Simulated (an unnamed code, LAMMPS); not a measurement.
# hcp Zn, bulk modulus B0

Reference value: 69.7 GPa (measured, zero-point energy and finite temperature contributions removed, sources range from 64.7 to 69.7; as tabulated in doi:10.1021/acs.jctc.3c00612).

```csv
level (code),value (GPa),cell (Å³/atom)
COMB comb3 (LAMMPS),82.3,15.27
Lennard-Jones uff-vdw (LAMMPS),4.3,13.68
LDA (unnamed code),?,13.62
PBE (unnamed code),62.5,15.24
PBEsol (unnamed code),81.8,14.22
r²SCAN (unnamed code),?,14.47
```

Task: What belongs in the gaps?

Result: 
- LDA (unnamed code), value (GPa): 92.4
- r²SCAN (unnamed code), value (GPa): 75.6

Errors against the reference: COMB comb3 +18.1 %, Lennard-Jones uff-vdw -94 %, LDA +33 %, PBE -10.3 %, PBEsol +17.4 %, r²SCAN +8.5 %.

Leaving aside COMB comb3, Lennard-Jones uff-vdw, which can be fitted to such values or carry a doubt: Nearest, and too close to rank with a margin of 7.2 % (twice that across the reference) picked here for doubts on the reference and the settings: r²SCAN (+8.5 %), PBE (-10.3 %). Farthest off: LDA (+33 %). Within 15 %: PBE, r²SCAN.

Published values of wave-function and many-body methods: 70.2 ± 0.4 GPa (published DMC value, as the paper gives it (see its text on zero-point and thermal terms); Santana et al. (2015), arXiv:1406.3169).

Lennard-Jones uff-vdw: this is a force field's van der Waals term alone, without bonds or charges. Each level is taken at its own relaxed cell. Cutoffs differ between the levels. The unnamed code's density-functional and Hartree–Fock values are scalar-relativistic unless marked +SOC, with PAW data made under PBE.

Empirical potentials (COMB comb3) are fitted to chosen data, which need not cover the solid at hand: agreement can be built in, and what lay outside the fit can be far off.

Differences are worked out from the printed values.
